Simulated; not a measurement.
According to the unnamed program at the r²SCAN level (PAW), Pd in the fcc (Cu type) structure (Fm-3m) relaxes to a = 3.910 Å. Pd has 12 nearest neighbours from 2.77 Å (cuboctahedral).

Electronic character: metallic (no gap).

Measured, for comparison: a (Å) 3.876 [static lattice; 0 K; as given in Daniel Mejia-Rodriguez, S. B. Trickey, Physical review. B. (2018), arXiv:1807.09216] against 3.910. The calculation is for a static lattice.

The r²SCAN relaxation kept the symmetry of its start. No spin polarisation was allowed. Spin–orbit coupling is left out wherever it is not named.

Potentials: the earlier of the program's two PAW sets. The files were generated under PBE; for other functionals the program regenerates the frozen cores, and for LDA and PBEsol the local potential too.
